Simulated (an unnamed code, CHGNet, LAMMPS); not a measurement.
# How well does each level of theory give the equilibrium volume per atom of hcp Sc?

Reference value: 24.77 Å³/atom (measured, copied from a table, unchecked, extrapolated to 0 K and zero-point effects removed; as tabulated in Lejaeghere et al. (2013), arXiv:1204.2733).

Task: What do Lennard-Jones uff-vdw, CHGNet 0.3.0, LDA, PBE, PBEsol, PBE-D3(BJ), PBE-D4, rVV10, r²SCAN, r²SCAN-D4, r²SCAN+rVV10, HSE06 give, and how far is each from the reference?

Result: 
```json
[
 {"level (code)": "Lennard-Jones uff-vdw (LAMMPS)", "value (Å³/atom)": "23.22", "error (%)": "-6.3"},
 {"level (code)": "CHGNet 0.3.0 (CHGNet)", "value (Å³/atom)": "24.64", "error (%)": "-0.5"},
 {"level (code)": "LDA (unnamed code)", "value (Å³/atom)": "22.53", "error (%)": "-9.0"},
 {"level (code)": "PBE (unnamed code)", "value (Å³/atom)": "24.65", "error (%)": "-0.5"},
 {"level (code)": "PBEsol (unnamed code)", "value (Å³/atom)": "23.65", "error (%)": "-4.5"},
 {"level (code)": "PBE-D3(BJ) (unnamed code)", "value (Å³/atom)": "23.54", "error (%)": "-5.0"},
 {"level (code)": "PBE-D4 (unnamed code)", "value (Å³/atom)": "23.96", "error (%)": "-3.3"},
 {"level (code)": "rVV10 (unnamed code)", "value (Å³/atom)": "24.38", "error (%)": "-1.6"},
 {"level (code)": "r²SCAN (unnamed code)", "value (Å³/atom)": "24.92", "error (%)": "+0.6"},
 {"level (code)": "r²SCAN-D4 (unnamed code)", "value (Å³/atom)": "24.76", "error (%)": "0.0"},
 {"level (code)": "r²SCAN+rVV10 (unnamed code)", "value (Å³/atom)": "24.76", "error (%)": "0.0"},
 {"level (code)": "HSE06 (unnamed code)", "value (Å³/atom)": "25.29", "error (%)": "+2.1"}
]
```

Leaving aside Lennard-Jones uff-vdw, which can be fitted to such values or carry a doubt: Nearest, and too close to rank with a margin of 1.0 % (twice that across the reference) picked here for doubts on the reference and the settings: r²SCAN-D4 (0.0 %), r²SCAN+rVV10 (0.0 %), PBE (-0.5 %), CHGNet 0.3.0 (-0.5 %), r²SCAN (+0.6 %). Farthest off: LDA (-9.0 %). Within 2 %: CHGNet 0.3.0, PBE, rVV10, r²SCAN, r²SCAN-D4, r²SCAN+rVV10.

Lennard-Jones uff-vdw: this is a force field's van der Waals term alone, without bonds or charges. HSE06: hybrids on metals are sensitive to the k mesh and can open a false gap. Cutoffs and k meshes differ between the levels. The unnamed code's density-functional and Hartree–Fock values are scalar-relativistic unless marked +SOC, with PAW data made under PBE.

Machine-learned potentials (CHGNet 0.3.0) are trained on DFT data, which may include these solids.

Differences are worked out from the printed values.

The unnamed code is a program for electronic structure.
